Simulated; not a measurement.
In plane-wave PAW PBE+D3(BJ), PbO in the tetragonal phase (P4/nmm; Pb on 2c, O on 2a) relaxes to a = 4.034 Å, c = 4.996 Å. O has 4 nearest neighbours from 2.34 Å (tetrahedral). Against the elements it lies at -1.08 eV/atom, with no fitted shifts.

It is gapped at this level: 1.27 eV (indirect). The valence maximum lies on the M–Γ line, 83 % of the way from M and the conduction minimum at M. Gap from PBE+D3(BJ) with spin–orbit coupling: 1.23 eV.

Measured, for comparison: gap (eV) 2.03 [optical gap; temperature not stated; as given in Jiangang He, Cesare Franchini, Journal of Physics Condensed Matter (2017), arXiv:1706.08159] against 1.27 (1.23 with spin–orbit coupling); a (Å) 3.975 [room temperature; as given in P. Canepa, P. Ugliengo, M. Alfredsson, The Journal of Physical Chemistry C (2012), arXiv:1204.2842] against 4.034; c (Å) 5.023 [room temperature; as given in P. Canepa, P. Ugliengo, M. Alfredsson, The Journal of Physical Chemistry C (2012), arXiv:1204.2842] against 4.996. The calculation is for a static lattice.

The PBE+D3(BJ) relaxation kept the symmetry of its start. The references are the lowest solids computed at this level, not always the standard phases (solids in place of the gases). Scalar-relativistic: spin–orbit coupling is off unless named, which matters more the heavier the elements.

Potentials: the later of the program's two PAW sets.
